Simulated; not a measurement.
# BN2 (quartet): SPW92, PBE, r2SCAN, PBE0, B3LYP, r2SCAN0 over vertical spin and charge gaps and displaced geometries, cc-pVDZ, part 2 of 3

Gaussian basis; cc-pVDZ, all electrons in the functionals. The steps go on from the part before.

**18. r2SCAN, displaced geometry v1**

The input, in.yaml:

```yaml
crystal:
  periodic: [false, false, false]
  atoms:
    - {symbol: B, position_ang: [-0.015433, -0.009008, 1.287640]}
    - {symbol: N, position_ang: [-0.016266, -0.025151, -0.037713]}
    - {symbol: N, position_ang: [0.031698, 0.034159, -1.249927]}
basis:
  gaussian: {orbitals: cc-pVDZ}
magnetization: {spin_polarized: true, initial_magnetization: 3}
hamiltonian: {xc: {name: r2SCAN}}
```

Started as:

```bash
$ dft run in.yaml --threads 1 --pin off --events-out ev --progress --plain --max-ram 2393MiB
```

The program printed (excerpt; [...] marks lines left out):

```text
Functional definition: r2SCAN
  name "r2SCAN"
  cite "Furness, Kaplan, Ning, Perdew & Sun, J. Phys. Chem. Lett. 11, 8208 (2020) doi:10.1021/acs.jpclett.0c02405"
  cite "Furness, Kaplan, Ning, Perdew & Sun, J. Phys. Chem. Lett. 11, 9248 (2020) doi:10.1021/acs.jpclett.0c03077"
  parent r2scan
[...]
550 factors; their error is unknown
[...]
mean field -3650.30678592 eV, -134.1463001157 hartree, gradient 6.1e-5 eV, S^2 3.799351; 0 other end points of the search recorded, 0 dependent functions left out
reference -3650.30679377 eV, -134.1463004043 hartree; 11, 8 occupied and 31, 34 virtual orbitals, 550 factors
Total energy: -3650.30679377 eV, -134.1463004043 hartree
```

It took 3.5 s on 1 thread of AMD EPYC, shared host.

From the report: ⟨S²⟩ of the determinant 3.799 (pure quartet: 3.75).

From charge 0, quartet: +0.027 eV.

**19. r2SCAN, displaced geometry v2**

The input, in.yaml:

```yaml
crystal:
  periodic: [false, false, false]
  atoms:
    - {symbol: B, position_ang: [0.084376, 0.005225, 1.260998]}
    - {symbol: N, position_ang: [-0.080498, 0.013599, -0.041609]}
    - {symbol: N, position_ang: [-0.003878, -0.018825, -1.219389]}
basis:
  gaussian: {orbitals: cc-pVDZ}
magnetization: {spin_polarized: true, initial_magnetization: 3}
hamiltonian: {xc: {name: r2SCAN}}
```

Same command.

The program printed (excerpt; [...] marks lines left out):

```text
Functional definition: r2SCAN
  name "r2SCAN"
  cite "Furness, Kaplan, Ning, Perdew & Sun, J. Phys. Chem. Lett. 11, 8208 (2020) doi:10.1021/acs.jpclett.0c02405"
  cite "Furness, Kaplan, Ning, Perdew & Sun, J. Phys. Chem. Lett. 11, 9248 (2020) doi:10.1021/acs.jpclett.0c03077"
  parent r2scan
[...]
550 factors; their error is unknown
[...]
mean field -3650.28968894 eV, -134.1456718135 hartree, gradient 5.5e-5 eV, S^2 3.792834; 0 other end points of the search recorded, 0 dependent functions left out
reference -3650.28969673 eV, -134.1456720996 hartree; 11, 8 occupied and 31, 34 virtual orbitals, 550 factors
Total energy: -3650.28969673 eV, -134.1456720996 hartree
```

It took 3.4 s on 1 thread of AMD EPYC, shared host.

From the report: ⟨S²⟩ of the determinant 3.793 (pure quartet: 3.75).

From charge 0, quartet: +0.044 eV.

**20. PBE0, charge 0, quartet**

The input, in.yaml:

```yaml
crystal:
  periodic: [false, false, false]
  atoms:
    - {symbol: B, position_ang: [0.000000, 0.000000, 1.266000]}
    - {symbol: N, position_ang: [0.000000, 0.000000, -0.048200]}
    - {symbol: N, position_ang: [0.000000, 0.000000, -1.217800]}
basis:
  gaussian: {orbitals: cc-pVDZ}
magnetization: {spin_polarized: true, initial_magnetization: 3}
hamiltonian: {xc: {name: PBE0}}
output: {orbitals: {seedname: orbitals}}
```

Same command.

The program printed (excerpt; [...] marks lines left out):

```text
Functional definition: PBE0
  name "PBE0"
  cite "Adamo & Barone, J. Chem. Phys. 110, 6158 (1999) doi:10.1063/1.478522"
  cite "Perdew, Burke & Ernzerhof, Phys. Rev. Lett. 77, 3865 (1996) doi:10.1103/PhysRevLett.77.3865"
  parent pbe
[...]
409 factors; integrals over basis functions are off by at most 1.0e-3 eV
[...]
mean field -3647.71799580 eV, -134.0511638337 hartree, gradient 6.5e-5 eV, S^2 3.793331; 0 other end points of the search recorded, 0 dependent functions left out
reference -3647.71801269 eV, -134.0511644542 hartree; 11, 8 occupied and 31, 34 virtual orbitals, 409 factors
Total energy: -3647.71801269 eV, -134.0511644542 hartree
```

It took 1.9 s on 1 thread of AMD EPYC, shared host.

From the report: ⟨S²⟩ of the determinant 3.793 (pure quartet: 3.75).

**21. PBE0, charge 0, doublet**

in.yaml, as its differences from that of step 20:

```diff
@@ -8,3 +8,3 @@
   gaussian: {orbitals: cc-pVDZ}
-magnetization: {spin_polarized: true, initial_magnetization: 3}
+magnetization: {spin_polarized: true, initial_magnetization: 1}
 hamiltonian: {xc: {name: PBE0}}
```

The command is unchanged.

The program printed (excerpt; [...] marks lines left out):

```text
Functional definition: PBE0
  name "PBE0"
  cite "Adamo & Barone, J. Chem. Phys. 110, 6158 (1999) doi:10.1063/1.478522"
  cite "Perdew, Burke & Ernzerhof, Phys. Rev. Lett. 77, 3865 (1996) doi:10.1103/PhysRevLett.77.3865"
  parent pbe
[...]
409 factors; integrals over basis functions are off by at most 1.0e-3 eV
[...]
mean field -3647.38046317 eV, -134.0387597384 hartree, gradient 2.1e-5 eV, S^2 1.278738; 9 other end points of the search recorded, 0 dependent functions left out
reference -3647.38047975 eV, -134.0387603474 hartree; 10, 9 occupied and 32, 33 virtual orbitals, 409 factors
Total energy: -3647.38047975 eV, -134.0387603474 hartree
```

Wall time 8.5 s (1 thread of AMD EPYC, shared host).

From the report: ⟨S²⟩ of the determinant 1.279 (pure doublet: 0.75). The determinant is far from a pure spin state, so its energy mixes those of several spin states (harmless only where they are near-degenerate, as at dissociation).

From charge 0, quartet: +0.338 eV.

**22. PBE0, charge 0, sextet**

in.yaml, as its differences from that of step 21:

```diff
@@ -8,3 +8,3 @@
   gaussian: {orbitals: cc-pVDZ}
-magnetization: {spin_polarized: true, initial_magnetization: 1}
+magnetization: {spin_polarized: true, initial_magnetization: 5}
 hamiltonian: {xc: {name: PBE0}}
```

The command is unchanged.

The program printed (excerpt; [...] marks lines left out):

```text
Functional definition: PBE0
  name "PBE0"
  cite "Adamo & Barone, J. Chem. Phys. 110, 6158 (1999) doi:10.1063/1.478522"
  cite "Perdew, Burke & Ernzerhof, Phys. Rev. Lett. 77, 3865 (1996) doi:10.1103/PhysRevLett.77.3865"
  parent pbe
[...]
409 factors; integrals over basis functions are off by at most 1.0e-3 eV
[...]
mean field -3638.86600095 eV, -133.7258590228 hartree, gradient 1.8e-5 eV, S^2 8.763191; 4 other end points of the search recorded, 0 dependent functions left out
reference -3638.86601963 eV, -133.7258597095 hartree; 12, 7 occupied and 30, 35 virtual orbitals, 409 factors
Total energy: -3638.86601963 eV, -133.7258597095 hartree
```

It took 7.5 s on 1 thread of AMD EPYC, shared host.

From the report: ⟨S²⟩ of the determinant 8.763 (pure sextet: 8.75).

From charge 0, quartet: +8.852 eV.

**23. PBE0, charge 1, triplet**

in.yaml, as its differences from that of step 22:

```diff
@@ -8,3 +8,4 @@
   gaussian: {orbitals: cc-pVDZ}
-magnetization: {spin_polarized: true, initial_magnetization: 5}
+total_charge: 1
+magnetization: {spin_polarized: true, initial_magnetization: 2}
 hamiltonian: {xc: {name: PBE0}}
```

The command is unchanged.

The program printed (excerpt; [...] marks lines left out):

```text
Functional definition: PBE0
  name "PBE0"
  cite "Adamo & Barone, J. Chem. Phys. 110, 6158 (1999) doi:10.1063/1.478522"
  cite "Perdew, Burke & Ernzerhof, Phys. Rev. Lett. 77, 3865 (1996) doi:10.1103/PhysRevLett.77.3865"
  parent pbe
[...]
409 factors; integrals over basis functions are off by at most 1.0e-3 eV
[...]
mean field -3638.08709804 eV, -133.6972348689 hartree, gradient 3.3e-5 eV, S^2 2.018510; 2 other end points of the search recorded, 0 dependent functions left out
reference -3638.08711665 eV, -133.6972355527 hartree; 10, 8 occupied and 32, 34 virtual orbitals, 409 factors
Total energy: -3638.08711665 eV, -133.6972355527 hartree
```

It took 4.3 s on 1 thread of AMD EPYC, shared host.

From the report: ⟨S²⟩ of the determinant 2.019 (pure triplet: 2.00).

From charge 0, quartet: +9.631 eV.

The fields below are evaluated on a grid from the run's orbitals.

Frontier orbitals at PBE0/cc-pVDZ (alpha spin), with the share of their density that lies nearest to each atom:

```csv
orbital,energy (eV),lies on
HOMO,-15.26,B1 45 %; N3 40 %; N2 15 %
LUMO,-12.45,B1 46 %; N3 42 %; N2 13 %
```

ELF in a plane through or near 3 of the atoms.

Ten even steps from '0' (0.00) to '9' (0.97):
```
0000000000000000000000000000
0000000000000000000000000000
0000000000000000001110000000
0000000111000001123443200000
0000002332100111234565310000
0000025665212334456788741000
0000257887534667677899973000
0000379998766788876899985100
0001489996687568831379997200
0001589972483436809459997300
0001589973483646819559997300
0001489996687468821279997200
0000379998766788866799985100
0000257887534666677899973000
0000025665212334456788741000
0000001332100111234565310000
0000000111000001123443200000
0000000000000000001110000000
0000000000000000000000000000
0000000000000000000000000000
```
The map spans 7.7 Å across and 5.2 Å up, centred on the molecule. Atoms in the plane (x, y in Å): B1 (1.3, 0.0), N2 (0.0, 0.0), N3 (-1.2, 0.0).

On the surface of density 0.002 e/bohr³ the electrostatic potential runs from 4.68 V near N3 to 8.91 V near B1.

The spin density lies nearest to B1 67 %; N3 26 %; N2 7 % (both signs).

**24. PBE0, charge 1, quintet**

in.yaml, as its differences from that of step 23:

```diff
@@ -9,4 +9,4 @@
 total_charge: 1
-magnetization: {spin_polarized: true, initial_magnetization: 2}
+magnetization: {spin_polarized: true, initial_magnetization: 4}
 hamiltonian: {xc: {name: PBE0}}
-output: {orbitals: {seedname: orbitals}}
+output: {forces: true, orbitals: {seedname: orbitals}}
```

Same command.

The program printed:

```text
Functional definition: PBE0
  name "PBE0"
  cite "Adamo & Barone, J. Chem. Phys. 110, 6158 (1999) doi:10.1063/1.478522"
  cite "Perdew, Burke & Ernzerhof, Phys. Rev. Lett. 77, 3865 (1996) doi:10.1103/PhysRevLett.77.3865"
  parent pbe
  parameter a = 0.25
  parameter kappa = 0.804
  parameter beta = 0.06672455060314922
  exchange = (1 - a)*pbe_x(kappa = kappa, mu = beta*pi^2/3) + a*exact_x
  correlation = pbe_c(beta = beta)
409 factors; integrals over basis functions are off by at most 1.0e-3 eV
mean field evaluation 1: about -3624.3299 eV, gradient 4.4e1 eV
mean field evaluation 2: about -3608.1132 eV, gradient 7.1e1 eV
mean field evaluation 4: about -3633.1706 eV, gradient 5.2e0 eV
mean field evaluation 8: about -3633.4679 eV, gradient 1.3e-1 eV
mean field evaluation 16: about -3633.4680 eV, gradient 3.6e-5 eV
mean field -3633.46802469 eV, -133.5274870542 hartree, gradient 3.6e-5 eV, S^2 6.031145; 1 other end points of the search recorded, 0 dependent functions left out
the calculation of the forces begins
reference -3633.46804317 eV, -133.5274877333 hartree; 11, 7 occupied and 31, 35 virtual orbitals, 409 factors
Total energy: -3633.46804317 eV, -133.5274877333 hartree
Atom 0 at     0.000000     0.000000     1.266000 Å, force     0.000000    -0.000000    -0.053446 eV/Å
Atom 1 at     0.000000     0.000000    -0.048200 Å, force     0.000000    -0.000000     2.438802 eV/Å
Atom 2 at     0.000000     0.000000    -1.217800 Å, force    -0.000000     0.000000    -2.385356 eV/Å
Dipole moment:    -0.000000     0.000000     0.137199 e Å
```

Run time: 2.8 s. Hardware: 1 thread of AMD EPYC, shared host.

From the report: ⟨S²⟩ of the determinant 6.031 (pure quintet: 6.00).

From charge 0, quartet: +14.250 eV.

Orbitals, density, ELF and potential are computed afterwards from the orbital file.

Frontier orbitals at PBE0/cc-pVDZ (alpha spin), with the share of their density that lies nearest to each atom:

```csv
orbital,energy (eV),lies on
HOMO-1,-15.65,"N2, N3 about 33 % each; B1 34 %"
HOMO,-15.65,"N2, N3 about 33 % each; B1 34 %"
LUMO,-7.44,B1 63 %; N2 28 %; N3 9 %
```

ELF in a plane through or near 3 of the atoms.

Values, 10 rows by 14 columns:
```
0.00 0.00 0.00 0.00 0.00 0.00 0.00 0.00 0.00 0.00 0.00 0.00 0.00 0.00
0.00 0.00 0.00 0.00 0.02 0.01 0.01 0.02 0.03 0.04 0.06 0.02 0.00 0.00
0.00 0.00 0.00 0.08 0.21 0.09 0.08 0.17 0.21 0.22 0.35 0.26 0.03 0.00
0.00 0.00 0.02 0.31 0.69 0.52 0.45 0.67 0.59 0.52 0.77 0.82 0.34 0.01
0.00 0.00 0.03 0.42 0.69 0.68 0.64 0.64 0.82 0.16 0.71 0.96 0.71 0.04
0.00 0.00 0.03 0.42 0.30 0.37 0.28 0.39 0.80 0.95 0.53 0.97 0.77 0.05
0.00 0.00 0.03 0.39 0.79 0.72 0.65 0.79 0.75 0.36 0.84 0.92 0.57 0.02
0.00 0.00 0.01 0.19 0.46 0.26 0.22 0.41 0.40 0.39 0.60 0.59 0.12 0.00
0.00 0.00 0.00 0.04 0.12 0.04 0.04 0.10 0.12 0.15 0.23 0.14 0.01 0.00
0.00 0.00 0.00 0.00 0.00 0.00 0.00 0.00 0.00 0.01 0.01 0.00 0.00 0.00
```
The map spans 7.7 Å across and 5.2 Å up, centred on the molecule. Atoms in the plane (x, y in Å): B1 (1.3, 0.0), N2 (0.0, 0.0), N3 (-1.2, 0.0).

log10 of the density (e/Å³) in the same plane.

Ten even steps from ' ' (-4.0) to '@' (1.5):
```
                                    ....                
                  ............................          
            ....::::::::::::::::::::::::::::......      
        ....::------------------------------::::....    
        ..::------======================------::::..    
      ..::----====++++++++++++++++++++======----::....  
      ..::--==++++****************++++++++++==----::..  
      ::--==++****##############**********++++==--::....
    ..::--==++**##%%%%####%%%%##########****++==--::::..
    ..::--==**##%%@@%%%%%%@@@@%%####@@%%****++==--::::..
    ..::--==**##%%@@%%%%%%@@@@%%####@@%%****++==--::::..
    ..::--==++**##%%%%####%%%%##########****++==--::::..
      ::--==++**################**********++++==--::....
      ..::--==++******************++++++++++==----::..  
      ..::----====++++++++++++++++++++======----::....  
        ..::------======================------::::..    
        ....::------------------------------::::....    
            ..::::::::::::::::::::::::::::::......      
                  ............................          
                                                        
```
The map spans 7.7 Å across and 5.2 Å up, centred on the molecule. Atoms in the plane (x, y in Å): B1 (1.3, 0.0), N2 (0.0, 0.0), N3 (-1.2, 0.0).

On the surface of density 0.002 e/bohr³ the electrostatic potential runs from 6.22 V near B1 to 7.65 V near N3.

The spin density lies nearest to N3 50 %; B1 40 %; N2 10 %.

**25. PBE0, displaced geometry v1**

The input, in.yaml:

```yaml
crystal:
  periodic: [false, false, false]
  atoms:
    - {symbol: B, position_ang: [-0.015433, -0.009008, 1.287640]}
    - {symbol: N, position_ang: [-0.016266, -0.025151, -0.037713]}
    - {symbol: N, position_ang: [0.031698, 0.034159, -1.249927]}
basis:
  gaussian: {orbitals: cc-pVDZ}
magnetization: {spin_polarized: true, initial_magnetization: 3}
hamiltonian: {xc: {name: PBE0}}
output: {orbitals: {seedname: orbitals}}
```

The command is unchanged.

The program printed (excerpt; [...] marks lines left out):

```text
Functional definition: PBE0
  name "PBE0"
  cite "Adamo & Barone, J. Chem. Phys. 110, 6158 (1999) doi:10.1063/1.478522"
  cite "Perdew, Burke & Ernzerhof, Phys. Rev. Lett. 77, 3865 (1996) doi:10.1103/PhysRevLett.77.3865"
  parent pbe
[...]
409 factors; integrals over basis functions are off by at most 1.0e-3 eV
[...]
mean field -3647.67170559 eV, -134.0494626997 hartree, gradient 7.0e-6 eV, S^2 3.803065; 0 other end points of the search recorded, 0 dependent functions left out
reference -3647.67172308 eV, -134.0494633425 hartree; 11, 8 occupied and 31, 34 virtual orbitals, 409 factors
Total energy: -3647.67172308 eV, -134.0494633425 hartree
```

Wall time 1.9 s (1 thread of AMD EPYC, shared host).

From the report: ⟨S²⟩ of the determinant 3.803 (pure quartet: 3.75).

From charge 0, quartet: +0.046 eV.

**26. PBE0, displaced geometry v2**

The input, in.yaml:

```yaml
crystal:
  periodic: [false, false, false]
  atoms:
    - {symbol: B, position_ang: [0.084376, 0.005225, 1.260998]}
    - {symbol: N, position_ang: [-0.080498, 0.013599, -0.041609]}
    - {symbol: N, position_ang: [-0.003878, -0.018825, -1.219389]}
basis:
  gaussian: {orbitals: cc-pVDZ}
magnetization: {spin_polarized: true, initial_magnetization: 3}
hamiltonian: {xc: {name: PBE0}}
output: {orbitals: {seedname: orbitals}}
```

Launched as before.

The program printed (excerpt; [...] marks lines left out):

```text
Functional definition: PBE0
  name "PBE0"
  cite "Adamo & Barone, J. Chem. Phys. 110, 6158 (1999) doi:10.1063/1.478522"
  cite "Perdew, Burke & Ernzerhof, Phys. Rev. Lett. 77, 3865 (1996) doi:10.1103/PhysRevLett.77.3865"
  parent pbe
[...]
409 factors; integrals over basis functions are off by at most 1.0e-3 eV
[...]
mean field -3647.67089464 eV, -134.0494328979 hartree, gradient 2.4e-5 eV, S^2 3.795997; 0 other end points of the search recorded, 0 dependent functions left out
reference -3647.67091197 eV, -134.0494335346 hartree; 11, 8 occupied and 31, 34 virtual orbitals, 409 factors
Total energy: -3647.67091197 eV, -134.0494335346 hartree
```

Wall time 2 s (1 thread of AMD EPYC, shared host).

From the report: ⟨S²⟩ of the determinant 3.796 (pure quartet: 3.75).

From charge 0, quartet: +0.047 eV.

**27. B3LYP, charge 0, quartet**

The input, in.yaml:

```yaml
crystal:
  periodic: [false, false, false]
  atoms:
    - {symbol: B, position_ang: [0.000000, 0.000000, 1.266000]}
    - {symbol: N, position_ang: [0.000000, 0.000000, -0.048200]}
    - {symbol: N, position_ang: [0.000000, 0.000000, -1.217800]}
basis:
  gaussian: {orbitals: cc-pVDZ}
magnetization: {spin_polarized: true, initial_magnetization: 3}
hamiltonian: {xc: {name: B3LYP}}
```

The command is unchanged.

The program printed (excerpt; [...] marks lines left out):

```text
Functional definition: B3LYP
  name "B3LYP"
  cite "Stephens, Devlin, Chabalowski & Frisch, J. Phys. Chem. 98, 11623 (1994) doi:10.1021/j100096a001"
  cite "Becke, Phys. Rev. A 38, 3098 (1988) doi:10.1103/PhysRevA.38.3098"
  cite "Lee, Yang & Parr, Phys. Rev. B 37, 785 (1988) doi:10.1103/PhysRevB.37.785"
  cite "Vosko, Wilk & Nusair, Can. J. Phys. 58, 1200 (1980) doi:10.1139/p80-159"
[...]
409 factors; integrals over basis functions are off by at most 1.0e-3 eV
[...]
mean field -3651.91630442 eV, -134.2054488297 hartree, gradient 2.9e-5 eV, S^2 3.782043; 0 other end points of the search recorded, 0 dependent functions left out
reference -3651.91644572 eV, -134.2054540223 hartree; 11, 8 occupied and 31, 34 virtual orbitals, 409 factors
Total energy: -3651.91644572 eV, -134.2054540223 hartree
```

Wall time 2 s (1 thread of AMD EPYC, shared host).

From the report: ⟨S²⟩ of the determinant 3.782 (pure quartet: 3.75).

**28. B3LYP, charge 0, doublet**

in.yaml, as its differences from that of step 27:

```diff
@@ -8,3 +8,3 @@
   gaussian: {orbitals: cc-pVDZ}
-magnetization: {spin_polarized: true, initial_magnetization: 3}
+magnetization: {spin_polarized: true, initial_magnetization: 1}
 hamiltonian: {xc: {name: B3LYP}}
```

The command is unchanged.

The program printed (excerpt; [...] marks lines left out):

```text
Functional definition: B3LYP
  name "B3LYP"
  cite "Stephens, Devlin, Chabalowski & Frisch, J. Phys. Chem. 98, 11623 (1994) doi:10.1021/j100096a001"
  cite "Becke, Phys. Rev. A 38, 3098 (1988) doi:10.1103/PhysRevA.38.3098"
  cite "Lee, Yang & Parr, Phys. Rev. B 37, 785 (1988) doi:10.1103/PhysRevB.37.785"
  cite "Vosko, Wilk & Nusair, Can. J. Phys. 58, 1200 (1980) doi:10.1139/p80-159"
[...]
409 factors; integrals over basis functions are off by at most 1.0e-3 eV
[...]
mean field -3651.82695238 eV, -134.2021652029 hartree, gradient 1.9e-5 eV, S^2 1.200219; 11 other end points of the search recorded, 0 dependent functions left out
reference -3651.82710171 eV, -134.2021706906 hartree; 10, 9 occupied and 32, 33 virtual orbitals, 409 factors
Total energy: -3651.82710171 eV, -134.2021706906 hartree
```

Wall time 12 s (1 thread of AMD EPYC, shared host).

From the report: ⟨S²⟩ of the determinant 1.200 (pure doublet: 0.75).

From charge 0, quartet: +0.089 eV.

**29. B3LYP, charge 0, sextet**

in.yaml, as its differences from that of step 28:

```diff
@@ -8,3 +8,3 @@
   gaussian: {orbitals: cc-pVDZ}
-magnetization: {spin_polarized: true, initial_magnetization: 1}
+magnetization: {spin_polarized: true, initial_magnetization: 5}
 hamiltonian: {xc: {name: B3LYP}}
```

The command is unchanged.

The program printed (excerpt; [...] marks lines left out):

```text
Functional definition: B3LYP
  name "B3LYP"
  cite "Stephens, Devlin, Chabalowski & Frisch, J. Phys. Chem. 98, 11623 (1994) doi:10.1021/j100096a001"
  cite "Becke, Phys. Rev. A 38, 3098 (1988) doi:10.1103/PhysRevA.38.3098"
  cite "Lee, Yang & Parr, Phys. Rev. B 37, 785 (1988) doi:10.1103/PhysRevB.37.785"
  cite "Vosko, Wilk & Nusair, Can. J. Phys. 58, 1200 (1980) doi:10.1139/p80-159"
[...]
409 factors; integrals over basis functions are off by at most 1.0e-3 eV
[...]
mean field -3642.88832359 eV, -133.8736766536 hartree, gradient 9.6e-6 eV, S^2 8.759761; 5 other end points of the search recorded, 0 dependent functions left out
reference -3642.88848202 eV, -133.8736824757 hartree; 12, 7 occupied and 30, 35 virtual orbitals, 409 factors
Total energy: -3642.88848202 eV, -133.8736824757 hartree
```

It took 8 s on 1 thread of AMD EPYC, shared host.

From the report: ⟨S²⟩ of the determinant 8.760 (pure sextet: 8.75).

From charge 0, quartet: +9.028 eV.

**30. B3LYP, charge 1, triplet**

in.yaml, as its differences from that of step 29:

```diff
@@ -8,3 +8,4 @@
   gaussian: {orbitals: cc-pVDZ}
-magnetization: {spin_polarized: true, initial_magnetization: 5}
+total_charge: 1
+magnetization: {spin_polarized: true, initial_magnetization: 2}
 hamiltonian: {xc: {name: B3LYP}}
```

The command is unchanged.

The program printed (excerpt; [...] marks lines left out):

```text
Functional definition: B3LYP
  name "B3LYP"
  cite "Stephens, Devlin, Chabalowski & Frisch, J. Phys. Chem. 98, 11623 (1994) doi:10.1021/j100096a001"
  cite "Becke, Phys. Rev. A 38, 3098 (1988) doi:10.1103/PhysRevA.38.3098"
  cite "Lee, Yang & Parr, Phys. Rev. B 37, 785 (1988) doi:10.1103/PhysRevB.37.785"
  cite "Vosko, Wilk & Nusair, Can. J. Phys. 58, 1200 (1980) doi:10.1139/p80-159"
[...]
409 factors; integrals over basis functions are off by at most 1.0e-3 eV
[...]
mean field -3642.40788671 eV, -133.8560209238 hartree, gradient 7.7e-5 eV, S^2 2.013969; 2 other end points of the search recorded, 0 dependent functions left out
reference -3642.40803811 eV, -133.8560264877 hartree; 10, 8 occupied and 32, 34 virtual orbitals, 409 factors
Total energy: -3642.40803811 eV, -133.8560264877 hartree
```

It took 4.4 s on 1 thread of AMD EPYC, shared host.

From the report: ⟨S²⟩ of the determinant 2.014 (pure triplet: 2.00).

From charge 0, quartet: +9.508 eV.

(Continued in part 3 of 3.)
